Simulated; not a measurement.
TaAl₃ in space group I4/mmm (No. 139; Ta on 2a, Al on 2b, Al on 4d), the unnamed program at the PBEsol level (PAW), all energies at zero smearing, with the estimated change up to a 700 eV cutoff added, with one set of potentials and settings (totals compare only within such a set). Cell of 4 atoms (1 Ta, 3 Al): -11381.416 eV.

```
element             reference phase  E (eV/atom)
-------  --------------------------  -----------
Ta       Im-3m, 1 atoms in the cell   -9806.5011
Al       Fm-3m, 1 atoms in the cell    -524.5507
```

Formation energy per atom, worked out: (-11381.416 − 1×(-9806.5011) − 3×(-524.5507))/4 = -0.316 eV/atom (-30 kJ per mol of atoms), at 0 K, without zero-point energy or fitted corrections.

Measured, for comparison: ΔH_f (eV/atom) -0.31 [room temperature; 298 K; as given in Amanda Wang, Ryan Kingsbury, Matthew McDermott et al., Scientific Reports (2021), doi:10.1038/s41598-021-94550-5] against -0.32. The calculation is for a static lattice.

The workflow started from a Materials Project entry (that database holds measured and hypothetical structures alike); the Crystallography Open Database files this formula in space group No. 139, but the cells were not matched. Its standing as an ambient phase is unchecked. The cell was relaxed with PBEsol under the symmetry of its start; its stability against distortions is not shown here. No spin polarisation was allowed. The references are the lowest solids computed at this level, not always the standard phases. Spin–orbit coupling is left out wherever it is not named.

Potentials: the later of the program's two PAW sets.
